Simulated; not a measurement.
According to plane-wave PAW PBE, NaI in the rock salt structure (Fm-3m) relaxes to a = 6.528 Å. Na has 6 nearest neighbours from 3.26 Å (octahedral); I has 6 nearest neighbours from 3.26 Å (octahedral). Against the elements it lies at -1280 meV/atom, with no fitted shifts.

It is gapped at this level: 3.58 eV (direct). The valence maximum lies at Γ and the conduction minimum at Γ. The electron mass is 0.27 mₑ (isotropic).

An equation-of-state fit gives a bulk modulus of 15.1 GPa.

Measured, for comparison: gap (eV) 5.90 [temperature not stated; as given in arXiv:2211.14644] against 3.58 (no spin–orbit coupling); a (Å) 6.409 [0 K or low temperature; as given in Klaus Doll, Hermann Stoll, Physical review. B, Condensed matter (1998), arXiv:cond-mat/9801031] against 6.528; B₀ (GPa) 17.9 [0 K or low temperature; 4 K; as given in Klaus Doll, Hermann Stoll, Physical review. B, Condensed matter (1998), arXiv:cond-mat/9801031] against 15.1. The calculation is for a static lattice.

Symmetry was held in the PBE relaxation. The references are the lowest solids computed at this level, not always the standard phases. Scalar-relativistic: spin–orbit coupling is off unless named, which matters more the heavier the elements.

Potentials: the later of the program's two PAW sets.
